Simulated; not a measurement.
PbO in space group P4/nmm (No. 129; Pb on 2c, O on 2a), plane-wave PAW PBE, all energies at zero smearing, with the estimated change up to a 700 eV cutoff added, with one set of potentials and settings (totals compare only within such a set). Cell of 4 atoms (2 Pb, 2 O): -24947.161 eV.

```tsv
element	reference phase	E (eV/atom)
Pb	Fm-3m, 1 atoms in the cell	-11906.4191
O	C2/m, 4 atoms in the cell, spin-polarised	-565.0000
```

Formation energy per atom, worked out: (-24947.161 − 2×(-11906.4191) − 2×(-565.0000))/4 = -1.081 eV/atom (-104 kJ per mol of atoms), at 0 K, without zero-point energy or fitted corrections.

Measured, for comparison: ΔH_f (eV/atom) -1.14 [room temperature; 298 K; as given in arXiv:1811.08952] against -1.08. The calculation is for a static lattice.

The cell was relaxed with PBE under the symmetry of its start. The volume lies over 15 % above that of the usual cell of this phase: another minimum, or an error of the functional. A crystal of weakly bound layers computed without a dispersion correction: the cell and the soft elastic constants depend strongly on that. The references are the lowest solids computed at this level, not always the standard phases (solids in place of the gases). Scalar-relativistic: spin–orbit coupling is off unless named, which matters more the heavier the elements.

Potentials: the later of the program's two PAW sets.
